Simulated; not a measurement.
# PH (quintet): one geometry, many settings

Aim: run PH (quintet) at one geometry under a spread of methods and options, and see what each costs and gives.

Program: an electronic-structure code, Gaussian basis. Level of theory: the settings change from run to run. These are calculated values, not measurements.

12 further runs of the same task are left out: 6 that didn't finish, 6 set aside as unsound or not needed.

### 1 The system

The geometry is a PBE0/def2-TZVPD stationary point (not a proven minimum) of the parent state, kept for this charge and spin.

2 atoms, charge 0, spin multiplicity 5.

Atoms are counted from 1 here; the program's logs count them from 0.

Bond lengths: P1–H2 1.559 Å.

### 2 CCSD(T) on ROHF/def2-SVP

File in.yaml:

```yaml
crystal:
  periodic: [false, false, false]
  atoms:
    - {symbol: P, position_ang: [0.000000, 0.000000, 0.000000]}
    - {symbol: H, position_ang: [0.000000, 0.000000, 1.558600]}
basis:
  gaussian: {orbitals: def2-SVP}
magnetization: {spin_polarized: false, initial_magnetization: 4}
hamiltonian: {pseudopotentials: {relativity: none}}
correlation: {method: ccsd_t, electrons: outside_noble_gas}
scf: {lower_state_search: off}
```

Started as:

```console
dft run in.yaml --threads 1 --pin off --events-out ev --progress --plain --max-ram 2393MiB
```

The log of the run, cut to the lines that bear on the results:

```text
Functional definition: HF
  name "HF"
  cite "Fock, Z. Phys. 61, 126 (1930) doi:10.1007/BF01340294"
  parent pbe
[...]
211 factors; integrals over basis functions are off by at most 1.8e-3 eV
[...]
a density is far from that of the atoms, so the factors are made again for it
218 factors; integrals over basis functions are off by at most 1.8e-3 eV
[...]
mean field -9278.26645085 eV, -340.9700030338 hartree, gradient 1.9e-6 eV, S^2 6.000000; 1 other end points of the search recorded, 0 dependent functions left out
5 core orbitals not correlated: weight in the atoms' cores, before any rotation towards them, 1.000 or more for the frozen orbitals, at most 0.000 for the correlated occupied ones
reference -9278.26645085 eV, -340.9700030338 hartree; 5, 1 occupied and 13, 17 virtual orbitals, 218 factors
second order -1.81935869 eV of doubles, -0.03437538 eV of singles
cycle   1  -2.21801991 eV  change   -3.6e-1 eV  update   4.3e-2
[...]
cycle   9  -2.33617991 eV  change   -6.0e-6 eV  update   2.6e-6
perturbative correction -0.03835388 eV, -0.0014094789 hartree
Total energy: -9280.64098464 eV, -341.0572655410 hartree
Checks for a lower state left out: stability, starts, cluster_reference, orbital_swaps, neighbouring_geometries, increment
```

Wall time 0.24 s (1 thread of Arm Neoverse V1, shared host).

From the report: correlation -2.3745 eV; T1 0.016; largest double amplitude 0.05.

### 3 MRCISD+Q(6,6)/def2-mTZVP

File in.yaml:

```yaml
crystal:
  periodic: [false, false, false]
  atoms:
    - {symbol: P, position_ang: [0.000000, 0.000000, 0.000000]}
    - {symbol: H, position_ang: [0.000000, 0.000000, 1.558600]}
basis:
  gaussian: {orbitals: def2-mTZVP, fitting: {mean_field: def2-universal-jkfit}}
magnetization: {spin_polarized: false, initial_magnetization: 4}
correlation: {method: fic_mrcisd_q, electrons: outside_noble_gas, active_space: {window: {electrons: 6, orbitals: 6}}}
```

Same command.

The log of the run, cut to the lines that bear on the results:

```text
Functional definition: HF
  name "HF"
  cite "Fock, Z. Phys. 61, 126 (1930) doi:10.1007/BF01340294"
  parent pbe
[...]
146 factors; integrals over basis functions are off by at most 9.7e-1 eV
[...]
mean field -9281.36952562 eV, -341.0840389284 hartree, gradient 2.6e-6 eV, S^2 6.000000; 0 other end points of the search recorded, 0 dependent functions left out
reference -9281.36952562 eV, -341.0840389284 hartree; 10, 6 occupied and 15, 19 virtual orbitals, 146 factors
state -9281.68764552 eV, -341.0957296189 hartree
contracted CI cycle   1: correlation 0.00000000 eV, 0.0000000000 hartree, residual 9.68e0 eV
contracted CI cycle   2: correlation -1.72936299 eV, -0.0635529175 hartree, residual 1.73e0 eV
contracted CI cycle   3: correlation -1.78087051 eV, -0.0654457842 hartree, residual 3.09e-1 eV
contracted CI cycle   4: correlation -1.78281017 eV, -0.0655170654 hartree, residual 7.63e-2 eV
contracted CI cycle   5: correlation -1.78293691 eV, -0.0655217230 hartree, residual 2.39e-2 eV
contracted CI cycle   6: correlation -1.78294749 eV, -0.0655221118 hartree, residual 6.14e-3 eV
contracted CI cycle   7: correlation -1.78294819 eV, -0.0655221376 hartree, residual 1.69e-3 eV
contracted CI cycle   8: correlation -1.78294824 eV, -0.0655221392 hartree, residual 3.83e-4 eV
state -9281.68764552 eV, -341.0957296189 hartree; corrected -9283.54294748 eV, -341.1639107085 hartree
Total energy: -9283.54294748 eV, -341.1639107085 hartree
```

Wall time 0.51 s (1 thread of Arm Neoverse V1, shared host).

From the report: 18 determinants; active occupations 1.99, 1.01, 1.00, 1.00, 0.99, 0.01.

### 4 CCSDT(Q)/B on UHF/aug-cc-pVDZ

File in.yaml:

```yaml
crystal:
  periodic: [false, false, false]
  atoms:
    - {symbol: P, position_ang: [0.000000, 0.000000, 0.000000]}
    - {symbol: H, position_ang: [0.000000, 0.000000, 1.558600]}
basis:
  gaussian: {orbitals: aug-cc-pVDZ}
magnetization: {spin_polarized: true, initial_magnetization: 4}
correlation: {method: ccsdt_q_b, electrons: outside_noble_gas}
```

Same command.

The log of the run, cut to the lines that bear on the results:

```text
Functional definition: HF
  name "HF"
  cite "Fock, Z. Phys. 61, 126 (1930) doi:10.1007/BF01340294"
  parent pbe
[...]
593 factors; integrals over basis functions are off by at most 1.5e-7 eV
[...]
mean field -9281.51084235 eV, -341.0892322223 hartree, gradient 2.8e-6 eV, S^2 6.004845; 2 other end points of the search recorded, 0 dependent functions left out
determinant -9281.51084235 eV, -341.0892322223 hartree, with singles and doubles -9283.98964857 eV, -341.1803266707 hartree
determinant -9279.07973721 eV, -340.9998907563 hartree, with singles and doubles -9281.54019967 eV, -341.0903110838 hartree
determinant -9278.17826651 eV, -340.9667623190 hartree, with singles and doubles -9280.55188885 eV, -341.0539913311 hartree
5 core orbitals not correlated: weight in the atoms' cores, before any rotation towards them, 1.000 or more for the frozen orbitals, at most 0.000 for the correlated occupied ones
reference -9281.51084235 eV, -341.0892322223 hartree; 5, 1 occupied and 26, 30 virtual orbitals, 593 factors
second order -1.94173470 eV of doubles, -0.00000000 eV of singles
cycle   1  -2.33202787 eV  change   -3.9e-1 eV  update   5.6e-2
[...]
cycle  16  -2.56308389 eV  change   -2.3e-7 eV  update   9.0e-8
perturbative correction -0.00318373 eV, -0.0001169998 hartree
Total energy: -9284.07710996 eV, -341.1835408177 hartree
```

Run time: 3.5 s. Hardware: 1 thread of Arm Neoverse V1, shared host.

From the report: ⟨S²⟩ of the determinant 6.005 (pure quintet: 6.00); correlation -2.5663 eV; T1 0.027; largest double amplitude 0.05.

### 5 CCSDT(Q)/B on ROHF/aug-cc-pVDZ

File in.yaml:

```yaml
crystal:
  periodic: [false, false, false]
  atoms:
    - {symbol: P, position_ang: [0.000000, 0.000000, 0.000000]}
    - {symbol: H, position_ang: [0.000000, 0.000000, 1.558600]}
basis:
  gaussian: {orbitals: aug-cc-pVDZ}
magnetization: {spin_polarized: false, initial_magnetization: 4}
correlation: {method: ccsdt_q_b, electrons: valence}
scf: {lower_state_search: light}
```

Same command.

The log of the run, cut to the lines that bear on the results:

```text
Functional definition: HF
  name "HF"
  cite "Fock, Z. Phys. 61, 126 (1930) doi:10.1007/BF01340294"
  parent pbe
[...]
593 factors; integrals over basis functions are off by at most 1.5e-7 eV
[...]
mean field -9281.44761002 eV, -341.0869084770 hartree, gradient 2.0e-6 eV, S^2 6.000000; 2 other end points of the search recorded, 0 dependent functions left out
determinant -9281.44761002 eV, -341.0869084770 hartree, with singles and doubles -9283.99177550 eV, -341.1804048340 hartree
determinant -9278.98795524 eV, -340.9965178313 hartree, with singles and doubles -9281.52665198 eV, -341.0898132155 hartree
5 core orbitals not correlated: weight in the atoms' cores, before any rotation towards them, 1.000 or more for the frozen orbitals, at most 0.000 for the correlated occupied ones
reference -9281.44761002 eV, -341.0869084770 hartree; 5, 1 occupied and 26, 30 virtual orbitals, 593 factors
second order -1.98362276 eV of doubles, -0.04276913 eV of singles
cycle   1  -2.41788979 eV  change   -3.9e-1 eV  update   5.3e-2
[...]
cycle  15  -2.62604297 eV  change   -4.1e-7 eV  update   1.8e-7
perturbative correction -0.00326645 eV, -0.0001200399 hartree
Total energy: -9284.07691944 eV, -341.1835338162 hartree
```

It took 3.4 s on 1 thread of Arm Neoverse V1, shared host.

From the report: correlation -2.6293 eV; T1 0.024; largest double amplitude 0.05.

### 6 CCSD on ROHF/cc-pVTZ-DK

File in.yaml:

```yaml
crystal:
  periodic: [false, false, false]
  atoms:
    - {symbol: P, position_ang: [0.000000, 0.000000, 0.000000]}
    - {symbol: H, position_ang: [0.000000, 0.000000, 1.558600]}
basis:
  gaussian: {orbitals: cc-pVTZ-DK}
magnetization: {spin_polarized: false, initial_magnetization: 4}
correlation: {method: ccsd, electrons: all}
output: {forces: true}
```

The command is unchanged.

The log of the run, cut to the lines that bear on the results:

```text
Functional definition: HF
  name "HF"
  cite "Fock, Z. Phys. 61, 126 (1930) doi:10.1007/BF01340294"
  parent pbe
[...]
270 factors; integrals over basis functions are off by at most 9.1e-4 eV
[...]
mean field -9303.85635965 eV, -341.9104148369 hartree, gradient 2.2e-6 eV, S^2 6.000000; 0 other end points of the search recorded, 0 dependent functions left out
reference -9303.85635965 eV, -341.9104148369 hartree; 10, 6 occupied and 38, 42 virtual orbitals, 270 factors
second order -3.54279613 eV of doubles, -0.04794656 eV of singles
cycle   1  -3.94816800 eV  change   -3.6e-1 eV  update   4.5e-2
[...]
cycle  10  -4.07765460 eV  change   -1.5e-6 eV  update   1.6e-6
[...]
Total energy: -9307.93401425 eV, -342.0602658794 hartree
Relativity: scalar
Atom 0 at     0.000000     0.000000     0.000000 Å, force    -0.000000     0.000000    -5.701430 eV/Å
Atom 1 at     0.000000     0.000000     1.558600 Å, force     0.000000    -0.000000     5.701430 eV/Å
Dipole moment:    -0.000000    -0.000000    -0.104696 e Å
```

Run time: 3.7 s. Hardware: 1 thread of Arm Neoverse V1, shared host.

From the report: correlation -4.0777 eV; T1 0.011; largest double amplitude 0.06.

### 7 The runs in one table

| level | correlated | functions | energy (eV) | time |
| --- | --- | --- | --- | --- |
| CCSD(T) on ROHF/def2-SVP | outside noble gas | 23 | -9280.6410 | 0.24 s |
| MRCISD+Q(6,6)/def2-mTZVP | outside noble gas | 25 | -9283.5429 | 0.51 s |
| CCSDT(Q)/B on UHF/aug-cc-pVDZ | outside noble gas | 36 | -9284.0771 | 3.5 s |
| CCSDT(Q)/B on ROHF/aug-cc-pVDZ | valence | 36 | -9284.0769 | 3.4 s |
| CCSD on ROHF/cc-pVTZ-DK | all | 48 | -9307.9340 | 3.7 s |

### 8 Summary of results

| quantity | value |
| --- | --- |
| runs | 5 |
| quickest | CCSD(T) on ROHF/def2-SVP, 0.24 s |
| slowest | CCSD on ROHF/cc-pVTZ-DK, 3.7 s |

**Reading.** Total energies in different bases, with other cores or another treatment of relativity can't be set against each other. CCSD on ROHF/cc-pVTZ-DK took 15 times as long as CCSD(T) on ROHF/def2-SVP; the jobs differ in more than the method.
